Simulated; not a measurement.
**C3H3FS: single points with varied inputs**

Aim: run C3H3FS under a spread of inputs, and see what each costs and gives.

Computed with an electronic-structure code, Gaussian basis. Level: the settings change from run to run.

### 1 The relaxed structure

An earlier PBE0-D4 in a triple-zeta def2 set relaxation fixed the geometry.

SMILES `F/C=C1\CS1`, 8 atoms, charge 0, spin multiplicity 1.

Atoms are counted from 1 here; the program's logs count them from 0.

Bond lengths: F1–C2 1.341 Å, C2–C3 1.313 Å, C2–H6 1.082 Å, C3–C4 1.449 Å, C3–S5 1.724 Å, C4–S5 1.832 Å, C4–H7 1.085 Å, C4–H8 1.085 Å. Angles: F1–C2–C3 121.0°, F1–C2–H6 113.5°, C3–C2–H6 125.5°, C2–C3–C4 146.4°, C2–C3–S5 143.7°, C4–C3–S5 69.9°, C3–C4–S5 62.1°, C3–C4–H7 118.7°, C3–C4–H8 118.7°, S5–C4–H7 115.3°, S5–C4–H8 115.3°, H7–C4–H8 115.7°, C3–S5–C4 48.0°.

### 2 B3LYP5/cc-pVTZ

This run has charge -1, multiplicity 2, a grid of angular degree 47, a point charge of 1.00 e beside it.

in.yaml reads:

```yaml
crystal:
  periodic: [false, false, false]
  atoms:
    - {symbol: F, position_ang: [0.768463, -0.272632, 2.047087]}
    - {symbol: C, position_ang: [0.314225, 0.650619, 1.186363]}
    - {symbol: C, position_ang: [-0.051834, 0.319435, -0.030660]}
    - {symbol: C, position_ang: [-0.205604, -0.750444, -0.995150]}
    - {symbol: S, position_ang: [-0.671356, 0.943504, -1.513668]}
    - {symbol: H, position_ang: [0.288656, 1.649991, 1.599168]}
    - {symbol: H, position_ang: [0.682255, -1.154045, -1.471640]}
    - {symbol: H, position_ang: [-1.032604, -1.443527, -0.877100]}
basis:
  gaussian: {orbitals: cc-pVTZ, final_grid: {core_spheres: 20, valence_spheres: 16, degree: 47}, point_charges: [{charge: 1.00, position_ang: [5.176, -0.022, -0.770]}]}
total_charge: -1
magnetization: {spin_polarized: true, initial_magnetization: 1}
hamiltonian: {xc: {name: B3LYP5}}
```

Started as:

```bash
dft run in.yaml --threads 2 --pin off --events-out ev --progress --plain --max-ram 4352MiB
```

Standard output:

```text
Functional definition: B3LYP5
  name "B3LYP5"
  cite "Stephens, Devlin, Chabalowski & Frisch, J. Phys. Chem. 98, 11623 (1994) doi:10.1021/j100096a001"
  cite "Becke, Phys. Rev. A 38, 3098 (1988) doi:10.1103/PhysRevA.38.3098"
  cite "Lee, Yang & Parr, Phys. Rev. B 37, 785 (1988) doi:10.1103/PhysRevB.37.785"
  cite "Vosko, Wilk & Nusair, Can. J. Phys. 58, 1200 (1980) doi:10.1139/p80-159"
  parameter a0 = 0.2
  parameter ax = 0.72
  parameter ac = 0.81
  exchange = (1 - a0 - ax)*slater_x + ax*b88_x + a0*exact_x
  correlation = (1 - ac)*vwn5_c + ac*lyp_c
1102 factors; their error is unknown
mean field evaluation 1: about -16704.6890 eV, gradient 3.3e1 eV
mean field evaluation 2: about -16689.6011 eV, gradient 6.0e1 eV
mean field evaluation 4: about -16709.4322 eV, gradient 5.8e0 eV
mean field evaluation 8: about -16709.5847 eV, gradient 2.6e-1 eV
mean field evaluation 16: about -16709.5870 eV, gradient 1.2e-2 eV
mean field evaluation 32: about -16709.5870 eV, gradient 2.3e-5 eV
mean field -16709.58696546 eV, -614.0659948157 hartree, gradient 1.5e-5 eV, S^2 0.753231; 5 other end points of the search recorded, 0 dependent functions left out
reference -16709.58719972 eV, -614.0660034246 hartree; 24, 23 occupied and 172, 173 virtual orbitals, 1102 factors
Total energy: -16709.58719972 eV, -614.0660034246 hartree
```

It took 19 s on 2 threads of Arm Neoverse V1, shared host; peak memory 0.58 GiB.

⟨S²⟩ 0.753.

### 3 PBE-QIDH/def2-SVP

Options: coordinates scaled by 1.25.

in.yaml reads:

```yaml
crystal:
  periodic: [false, false, false]
  atoms:
    - {symbol: F, position_ang: [0.960579, -0.340790, 2.558859]}
    - {symbol: C, position_ang: [0.392781, 0.813273, 1.482954]}
    - {symbol: C, position_ang: [-0.064793, 0.399294, -0.038325]}
    - {symbol: C, position_ang: [-0.257005, -0.938055, -1.243937]}
    - {symbol: S, position_ang: [-0.839195, 1.179380, -1.892085]}
    - {symbol: H, position_ang: [0.360820, 2.062488, 1.998961]}
    - {symbol: H, position_ang: [0.852819, -1.442557, -1.839550]}
    - {symbol: H, position_ang: [-1.290755, -1.804409, -1.096375]}
basis:
  gaussian: {orbitals: def2-SVP}
hamiltonian: {xc: {name: PBE-QIDH}}
output: {forces: true}
```

Same command.

Standard output:

```text
Functional definition: PBE-QIDH
  name "PBE-QIDH"
  cite "Brémond, Sancho-García, Pérez-Jiménez & Adamo, J. Chem. Phys. 141, 031101 (2014) doi:10.1063/1.4890314"
  cite "Perdew, Burke & Ernzerhof, Phys. Rev. Lett. 77, 3865 (1996) doi:10.1103/PhysRevLett.77.3865"
  parameter a = 3^(-1/3)
  parameter c = 1/3
  exchange = (1 - a)*pbe_x + a*exact_x
  correlation = (1 - c)*pbe_c + c*(mp2_os + mp2_ss)
885 factors; integrals over basis functions are off by at most 1.1e-3 eV
mean field evaluation 1: about -16666.8974 eV, gradient 2.8e1 eV
mean field evaluation 2: about -16666.9485 eV, gradient 2.8e1 eV
mean field evaluation 4: about -16668.9639 eV, gradient 2.6e0 eV
mean field evaluation 8: about -16669.0102 eV, gradient 4.3e-1 eV
mean field evaluation 16: about -16669.0111 eV, gradient 1.3e-3 eV
mean field -16669.01106844 eV, -612.5748581036 hartree, gradient 2.1e-6 eV, S^2 0.000000; 0 other end points of the search recorded, 0 dependent functions left out; unrestricted orbitals would lower it
9 core orbitals not correlated: weight in the atoms' cores, before any rotation towards them, 1.000 or more for the frozen orbitals, at most 0.000 for the correlated occupied ones
reference -16669.01107759 eV, -612.5748584401 hartree; 14, 14 occupied and 66, 66 virtual orbitals, 885 factors
second order -24.82933673 eV of doubles, -0.00000000 eV of singles
the calculation of the forces begins
Total energy: -16677.28752317 eV, -612.8790122051 hartree
Atom 0 at     0.960579    -0.340790     2.558859 Å, force    -2.100530     4.092406    -4.066452 eV/Å
Atom 1 at     0.392781     0.813273     1.482954 Å, force    -0.798391    -1.303174    -2.936805 eV/Å
Atom 2 at    -0.064793     0.399294    -0.038325 Å, force     0.721792    -0.878639     1.653582 eV/Å
Atom 3 at    -0.257005    -0.938055    -1.243937 Å, force     0.281175     1.278554     1.434030 eV/Å
Atom 4 at    -0.839195     1.179380    -1.892085 Å, force     2.061559    -3.791992     4.099534 eV/Å
Atom 5 at     0.360820     2.062488     1.998961 Å, force     0.171607    -4.784636    -1.834383 eV/Å
Atom 6 at     0.852819    -1.442557    -1.839550 Å, force    -3.931565     2.058542     2.129862 eV/Å
Atom 7 at    -1.290755    -1.804409    -1.096375 Å, force     3.594354     3.328939    -0.479368 eV/Å
Dipole moment:    -0.111736    -0.010423    -0.327404 e Å
```

Wall time 4.9 s (2 threads of Arm Neoverse V1, shared host).

Largest force 6.140 eV/Å, dipole 1.66 D.

### 4 PBE0/aug-cc-pVTZ

Set apart from the defaults: charge -1, multiplicity 2, D4 dispersion, high accuracy.

in.yaml reads:

```yaml
crystal:
  periodic: [false, false, false]
  atoms:
    - {symbol: F, position_ang: [0.768463, -0.272632, 2.047087]}
    - {symbol: C, position_ang: [0.314225, 0.650619, 1.186363]}
    - {symbol: C, position_ang: [-0.051834, 0.319435, -0.030660]}
    - {symbol: C, position_ang: [-0.205604, -0.750444, -0.995150]}
    - {symbol: S, position_ang: [-0.671356, 0.943504, -1.513668]}
    - {symbol: H, position_ang: [0.288656, 1.649991, 1.599168]}
    - {symbol: H, position_ang: [0.682255, -1.154045, -1.471640]}
    - {symbol: H, position_ang: [-1.032604, -1.443527, -0.877100]}
basis:
  gaussian: {orbitals: aug-cc-pVTZ}
total_charge: -1
magnetization: {spin_polarized: true, initial_magnetization: 1}
hamiltonian: {xc: {name: PBE0}, dispersion: d4}
accuracy: high
output: {forces: true}
```

Same command.

Standard output:

```text
Functional definition: PBE0
  name "PBE0"
  cite "Adamo & Barone, J. Chem. Phys. 110, 6158 (1999) doi:10.1063/1.478522"
  cite "Perdew, Burke & Ernzerhof, Phys. Rev. Lett. 77, 3865 (1996) doi:10.1103/PhysRevLett.77.3865"
  parent pbe
  parameter a = 0.25
  parameter kappa = 0.804
  parameter beta = 0.06672455060314922
  exchange = (1 - a)*pbe_x(kappa = kappa, mu = beta*pi^2/3) + a*exact_x
  correlation = pbe_c(beta = beta)
4531 factors; integrals over basis functions are off by at most 3.5e-9 eV
mean field evaluation 1: about -16696.2897 eV, gradient 3.5e1 eV
mean field evaluation 2: about -16684.0329 eV, gradient 6.0e1 eV
mean field evaluation 4: about -16702.1403 eV, gradient 6.1e0 eV
mean field evaluation 8: about -16702.3891 eV, gradient 4.8e-1 eV
mean field evaluation 16: about -16702.3918 eV, gradient 2.8e-3 eV
mean field evaluation 32: about -16702.3918 eV, gradient 4.3e-6 eV
mean field evaluation 64: about -16702.3848 eV, gradient 3.5e-6 eV
mean field evaluation 96: about -16702.2911 eV, gradient 6.7e-1 eV
mean field -16702.39178753 eV, -613.8015769040 hartree, gradient 8.3e-8 eV, S^2 0.750257; 10 other end points of the search recorded, 0 dependent functions left out
the calculation of the forces begins
reference -16702.39178993 eV, -613.8015769923 hartree; 24, 23 occupied and 279, 280 virtual orbitals, 4531 factors
Total energy: -16702.55316708 eV, -613.8075074931 hartree
Atom 0 at     0.768463    -0.272632     2.047087 Å, force     0.123985    -0.191219     0.264264 eV/Å
Atom 1 at     0.314225     0.650619     1.186363 Å, force    -0.151706     0.232138    -0.324189 eV/Å
Atom 2 at    -0.051834     0.319435    -0.030660 Å, force     0.096133    -0.072177     0.241801 eV/Å
Atom 3 at    -0.205604    -0.750444    -0.995150 Å, force     0.122016    -0.412388     0.151627 eV/Å
Atom 4 at    -0.671356     0.943504    -1.513668 Å, force    -0.202507     0.636108    -0.274601 eV/Å
Atom 5 at     0.288656     1.649991     1.599168 Å, force     0.007232    -0.000097     0.020868 eV/Å
Atom 6 at     0.682255    -1.154045    -1.471640 Å, force     0.021529    -0.092920    -0.046505 eV/Å
Atom 7 at    -1.032604    -1.443527    -0.877100 Å, force    -0.016681    -0.099445    -0.033265 eV/Å
Dipole moment:     0.027115     0.780700     0.458465 e Å
```

Run time: 7.1 min. Hardware: 2 threads of Arm Neoverse V1, shared host; peak memory 3.3 GiB.

Largest force 0.722 eV/Å, ⟨S²⟩ 0.750.

### 5 B3LYP5/def2-TZVPP

Set apart from the defaults: the search for lower states set to light.

Changes to in.yaml since step 4:

```diff
@@ -12,7 +12,5 @@
 basis:
-  gaussian: {orbitals: aug-cc-pVTZ}
-total_charge: -1
-magnetization: {spin_polarized: true, initial_magnetization: 1}
-hamiltonian: {xc: {name: PBE0}, dispersion: d4}
-accuracy: high
+  gaussian: {orbitals: def2-TZVPP}
+hamiltonian: {xc: {name: B3LYP5}}
+scf: {lower_state_search: light}
 output: {forces: true}
```

Launched as before.

Standard output:

```text
Functional definition: B3LYP5
  name "B3LYP5"
  cite "Stephens, Devlin, Chabalowski & Frisch, J. Phys. Chem. 98, 11623 (1994) doi:10.1021/j100096a001"
  cite "Becke, Phys. Rev. A 38, 3098 (1988) doi:10.1103/PhysRevA.38.3098"
  cite "Lee, Yang & Parr, Phys. Rev. B 37, 785 (1988) doi:10.1103/PhysRevB.37.785"
  cite "Vosko, Wilk & Nusair, Can. J. Phys. 58, 1200 (1980) doi:10.1139/p80-159"
  parameter a0 = 0.2
  parameter ax = 0.72
  parameter ac = 0.81
  exchange = (1 - a0 - ax)*slater_x + ax*b88_x + a0*exact_x
  correlation = (1 - ac)*vwn5_c + ac*lyp_c
1169 factors; their error is unknown
mean field evaluation 1: about -16699.8746 eV, gradient 6.2e1 eV
mean field evaluation 2: about -16684.2916 eV, gradient 9.8e1 eV
mean field evaluation 4: about -16708.6989 eV, gradient 6.7e0 eV
mean field evaluation 8: about -16708.7973 eV, gradient 4.6e-1 eV
mean field evaluation 16: about -16708.7976 eV, gradient 1.0e-4 eV
mean field -16708.79761450 eV, -614.0369867032 hartree, gradient 1.7e-5 eV, S^2 0.000000; 0 other end points of the search recorded, 0 dependent functions left out
the calculation of the forces begins
reference -16708.79783936 eV, -614.0369949665 hartree; 23, 23 occupied and 185, 185 virtual orbitals, 1169 factors
Total energy: -16708.79783936 eV, -614.0369949665 hartree
Atom 0 at     0.768463    -0.272632     2.047087 Å, force     0.167200    -0.312890     0.329681 eV/Å
Atom 1 at     0.314225     0.650619     1.186363 Å, force    -0.126749     0.382320    -0.179085 eV/Å
Atom 2 at    -0.051834     0.319435    -0.030660 Å, force     0.061577    -0.033556     0.160939 eV/Å
Atom 3 at    -0.205604    -0.750444    -0.995150 Å, force     0.080088    -0.404364     0.034593 eV/Å
Atom 4 at    -0.671356     0.943504    -1.513668 Å, force    -0.190884     0.424731    -0.344008 eV/Å
Atom 5 at     0.288656     1.649991     1.599168 Å, force     0.007106    -0.061157    -0.009241 eV/Å
Atom 6 at     0.682255    -1.154045    -1.471640 Å, force    -0.063078    -0.008285     0.025721 eV/Å
Atom 7 at    -1.032604    -1.443527    -0.877100 Å, force     0.064740     0.013201    -0.018600 eV/Å
Dipole moment:    -0.032766    -0.060313    -0.123897 e Å
```

It took 7 s on 2 threads of Arm Neoverse V1, shared host; peak memory 0.48 GiB.

Largest force 0.579 eV/Å, dipole 0.68 D.

### 6 SVWN5/ANO-RCC-VTZP

This run has atoms shaken by 0.03 Å.

in.yaml reads:

```yaml
crystal:
  periodic: [false, false, false]
  atoms:
    - {symbol: F, position_ang: [0.795165, -0.257207, 2.047654]}
    - {symbol: C, position_ang: [0.319775, 0.659527, 1.242470]}
    - {symbol: C, position_ang: [-0.013154, 0.301482, -0.001827]}
    - {symbol: C, position_ang: [-0.236437, -0.735925, -1.033815]}
    - {symbol: S, position_ang: [-0.692823, 0.923089, -1.589158]}
    - {symbol: H, position_ang: [0.310045, 1.613783, 1.585496]}
    - {symbol: H, position_ang: [0.662380, -1.172526, -1.416226]}
    - {symbol: H, position_ang: [-0.999140, -1.428050, -0.835873]}
basis:
  gaussian: {orbitals: ANO-RCC-VTZP}
hamiltonian: {xc: {name: SVWN5}}
```

The command is unchanged.

Standard output:

```text
Functional definition: SVWN5
  name "SVWN5"
  cite "Dirac, Proc. Camb. Phil. Soc. 26, 376 (1930) doi:10.1017/S0305004100016108"
  cite "Slater, Phys. Rev. 81, 385 (1951) doi:10.1103/PhysRev.81.385"
  cite "Vosko, Wilk & Nusair, Can. J. Phys. 58, 1200 (1980) doi:10.1139/p80-159"
  exchange = slater_x
  correlation = vwn5_c
1347 factors; their error is unknown
mean field evaluation 1: about -16649.3807 eV, gradient 7.5e1 eV
mean field evaluation 2: about -16606.5793 eV, gradient 1.4e2 eV
mean field evaluation 4: about -16661.7111 eV, gradient 2.1e1 eV
mean field evaluation 8: about -16662.7283 eV, gradient 1.7e-1 eV
mean field evaluation 16: about -16662.6720 eV, gradient 4.2e-4 eV
mean field -16662.67199306 eV, -612.3419013801 hartree, gradient 3.8e-5 eV, S^2 0.000000; 0 other end points of the search recorded, 0 dependent functions left out
reference -16662.67206171 eV, -612.3419039032 hartree; 23, 23 occupied and 173, 173 virtual orbitals, 1347 factors
Total energy: -16662.67206171 eV, -612.3419039032 hartree
Relativity: scalar
```

Run time: 3.5 s. Hardware: 2 threads of Arm Neoverse V1, shared host; peak memory 0.3 GiB.

### 7 wB97M-V/pcseg-2

Set apart from the defaults: charge +1, multiplicity 2, atoms shaken by 0.15 Å.

in.yaml reads:

```yaml
crystal:
  periodic: [false, false, false]
  atoms:
    - {symbol: F, position_ang: [0.768573, -0.282601, 2.066260]}
    - {symbol: C, position_ang: [-0.126236, 0.583777, 1.017054]}
    - {symbol: C, position_ang: [0.056044, 0.220824, -0.133509]}
    - {symbol: C, position_ang: [-0.215216, -0.799181, -0.972697]}
    - {symbol: S, position_ang: [-0.555719, 0.983324, -1.408134]}
    - {symbol: H, position_ang: [0.385930, 1.704915, 1.762863]}
    - {symbol: H, position_ang: [0.594268, -1.243642, -1.753141]}
    - {symbol: H, position_ang: [-0.987221, -1.584757, -0.829327]}
basis:
  gaussian: {orbitals: pcseg-2}
total_charge: 1
magnetization: {spin_polarized: true, initial_magnetization: 1}
hamiltonian: {xc: {name: wB97M-V}}
```

Same command.

Standard output:

```text
Functional definition: wB97M-V
  name "wB97M-V"
  cite "Mardirossian & Head-Gordon, J. Chem. Phys. 144, 214110 (2016) doi:10.1063/1.4952647"
  cite "Becke, J. Chem. Phys. 107, 8554 (1997) doi:10.1063/1.475007"
  cite "Vydrov & Van Voorhis, J. Chem. Phys. 133, 244103 (2010) doi:10.1063/1.3521275"
  # Of w^i u^j: cxij and so on, Table III.
  parameter omega = 0.3/bohr
  parameter cx = 0.15
  parameter cx01 = 1.007
  parameter cx10 = 0.259
  parameter css00 = 0.443
  parameter css04 = -1.437
  parameter css10 = -4.535
  parameter css20 = -3.390
  parameter css43 = 4.278
  parameter cos00 = 1.000
  parameter cos10 = 1.358
  parameter cos20 = 2.924
  parameter cos21 = -8.812
  parameter cos60 = -1.390
  parameter cos61 = 9.142
  parameter b = 6.0
  parameter c = 0.01
  gx(w, u) = 1 - cx + cx01*u + cx10*w
  gss(w, u) = css00 + css04*u^4 + css10*w + css20*w^2 + css43*w^4*u^3
  gos(w, u) = cos00 + cos10*w + (cos20 + cos21*u)*w^2 + (cos60 + cos61*u)*w^6
  exchange = spin_sum(e_x_unif_sr(omega)*gx(b97_w, b97_u_x)) + cx*exact_x_sr(omega) + exact_x_lr(omega)
  correlation = spin_sum(e_c_pw_mod_same_spin*gss(b97_w, b97_u_same))
      + integral(e_c_pw_mod_opposite_spin*gos(b97_w_opposite, b97_u_opposite)) + vv10(b, c)
1046 factors; their error is unknown
242 factors; integrals over basis functions are off by at most 8.2e-6 eV
mean field evaluation 1: about -16682.5342 eV, gradient 5.7e1 eV
mean field evaluation 2: about -16651.7141 eV, gradient 1.0e2 eV
mean field evaluation 4: about -16696.2537 eV, gradient 7.3e0 eV
mean field evaluation 8: about -16696.5776 eV, gradient 2.4e-1 eV
mean field evaluation 16: about -16696.5936 eV, gradient 2.2e-2 eV
mean field -16696.59360965 eV, -613.5884977969 hartree, gradient 6.4e-5 eV, S^2 0.774702; 0 other end points of the search recorded, 0 dependent functions left out
reference -16696.59365572 eV, -613.5884994902 hartree; 23, 22 occupied and 173, 174 virtual orbitals, 1046 factors
Total energy: -16696.59365572 eV, -613.5884994902 hartree
```

Run time: 24 s. Hardware: 2 threads of Arm Neoverse V1, shared host; peak memory 0.72 GiB.

⟨S²⟩ 0.775.

### 8 BHLYP/def2-SVPD

Set apart from the defaults: atoms shaken by 0.03 Å, high accuracy.

in.yaml reads:

```yaml
crystal:
  periodic: [false, false, false]
  atoms:
    - {symbol: F, position_ang: [0.727569, -0.245536, 2.019691]}
    - {symbol: C, position_ang: [0.310812, 0.677350, 1.218004]}
    - {symbol: C, position_ang: [-0.028010, 0.318219, -0.061430]}
    - {symbol: C, position_ang: [-0.210575, -0.763945, -0.993049]}
    - {symbol: S, position_ang: [-0.671993, 0.928186, -1.554676]}
    - {symbol: H, position_ang: [0.273327, 1.675281, 1.621086]}
    - {symbol: H, position_ang: [0.738354, -1.172999, -1.400937]}
    - {symbol: H, position_ang: [-1.034327, -1.451285, -0.907645]}
basis:
  gaussian: {orbitals: def2-SVPD}
hamiltonian: {xc: {name: BHLYP}}
accuracy: high
output: {forces: true}
```

Launched as before.

Standard output:

```text
Functional definition: BHLYP
  name "BHLYP"
  cite "Becke, J. Chem. Phys. 98, 1372 (1993) doi:10.1063/1.464304"
  cite "Becke, Phys. Rev. A 38, 3098 (1988) doi:10.1103/PhysRevA.38.3098"
  cite "Lee, Yang & Parr, Phys. Rev. B 37, 785 (1988) doi:10.1103/PhysRevB.37.785"
  parameter a = 0.5
  exchange = (1 - a)*b88_x + a*exact_x
  correlation = lyp_c
2663 factors; integrals over basis functions are off by at most 3.7e-9 eV
mean field evaluation 1: about -16696.7432 eV, gradient 3.1e1 eV
mean field evaluation 2: about -16696.6628 eV, gradient 3.1e1 eV
mean field evaluation 4: about -16698.9678 eV, gradient 1.9e0 eV
mean field evaluation 8: about -16699.4060 eV, gradient 2.5e-1 eV
mean field evaluation 16: about -16699.4062 eV, gradient 2.4e-4 eV
mean field -16699.40615912 eV, -613.6918570835 hartree, gradient 4.3e-8 eV, S^2 0.000000; 0 other end points of the search recorded, 0 dependent functions left out
the calculation of the forces begins
reference -16699.40618704 eV, -613.6918581098 hartree; 23, 23 occupied and 111, 111 virtual orbitals, 2663 factors
Total energy: -16699.40618704 eV, -613.6918581098 hartree
Atom 0 at     0.727569    -0.245536     2.019691 Å, force     0.664814    -1.199847     1.533478 eV/Å
Atom 1 at     0.310812     0.677350     1.218004 Å, force    -1.322295    -0.147638    -4.512871 eV/Å
Atom 2 at    -0.028010     0.318219    -0.061430 Å, force     0.129752     1.359041     3.173940 eV/Å
Atom 3 at    -0.210575    -0.763945    -0.993049 Å, force     1.403150    -0.137947    -0.334904 eV/Å
Atom 4 at    -0.671993     0.928186    -1.554676 Å, force     0.171043     0.053140    -0.051818 eV/Å
Atom 5 at     0.273327     1.675281     1.621086 Å, force     0.029277     0.143978     0.027913 eV/Å
Atom 6 at     0.738354    -1.172999    -1.400937 Å, force    -0.890333     0.159529    -0.022173 eV/Å
Atom 7 at    -1.034327    -1.451285    -0.907645 Å, force    -0.185408    -0.230255     0.186435 eV/Å
Dipole moment:    -0.010703    -0.078355    -0.033977 e Å
```

Wall time 13 s (2 threads of Arm Neoverse V1, shared host); peak memory 0.57 GiB.

Largest force 4.705 eV/Å, dipole 0.41 D.

[end of part 1 of 2]
